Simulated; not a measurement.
Question: SnSe$_{2}$ (CdI2 type, space group No. 164) is relaxed with the unnamed program at the PBE level (PAW). What lattice parameters of the conventional cell result?

Answer: a = 3.872 Å, c = 7.009 Å.

Question: Give the free coordinates with the occupied sites.

Answer: In one choice of origin and axes:

```csv
atom,site,symmetry,x,y,z
Sn,1a,-3m.,0.0000,0.0000,0.0000
Se,2d,3m.,0.3333,0.6667,0.2275
```

Question: Is it a metal or does it have a gap at this level?

Answer: A gap of 0.69 eV, indirect.

Measured, for comparison: gap (eV) 0.98 [indirect; temperature not stated; as given in Joseph M. Gonzalez, Ivan I. Oleynik, Physical review. B. (2016), arXiv:1609.04381] against 0.69 (no spin–orbit coupling); c (Å) 6.140 [temperature not stated; as given in Joseph M. Gonzalez, Ivan I. Oleynik, Physical review. B. (2016), arXiv:1609.04381] against 7.009. The calculation is for a static lattice.

Space group P-3m1 (CdI2 type). The PBE relaxation kept the symmetry of its start. The volume lies over 15 % above that of the usual cell of this phase: another minimum, or an error of the functional. A crystal of weakly bound layers computed without a dispersion correction: the cell and the soft elastic constants depend strongly on that. Scalar-relativistic: spin–orbit coupling is off unless named, which matters more the heavier the elements.

Potentials: the earlier of the program's two PAW sets.
